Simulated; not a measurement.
HfN (rock salt, Fm-3m), DFT-r²SCAN with PAW potentials, all energies at zero smearing, with the estimated change up to a 700 eV cutoff added, with one set of potentials and settings (totals compare only within such a set). Cell of 2 atoms (1 N, 1 Hf): -16121.637 eV.

```csv
element,reference phase,E (eV/atom)
N,"Pa-3, 8 atoms in the cell",-384.8315
Hf,"P6_3/mmc, 2 atoms in the cell",-15733.0631
```

Formation energy per atom, worked out: (-16121.637 − 1×(-384.8315) − 1×(-15733.0631))/2 = -1.871 eV/atom (-181 kJ per mol of atoms), at 0 K, without zero-point energy or fitted corrections.

Measured, for comparison: ΔH_f (eV/atom) -1.94 [room temperature; 298 K; as given in Rico Friedrich, Stefano Curtarolo, The Journal of Chemical Physics (2024), arXiv:2310.18187] against -1.87. The calculation is for a static lattice.

Symmetry was held in the r²SCAN relaxation. The run is not spin-polarised. The references are the lowest solids computed at this level, not always the standard phases (solids in place of the gases). Scalar-relativistic: spin–orbit coupling is off unless named, which matters more the heavier the elements.

Potentials: the later of the program's two PAW sets.
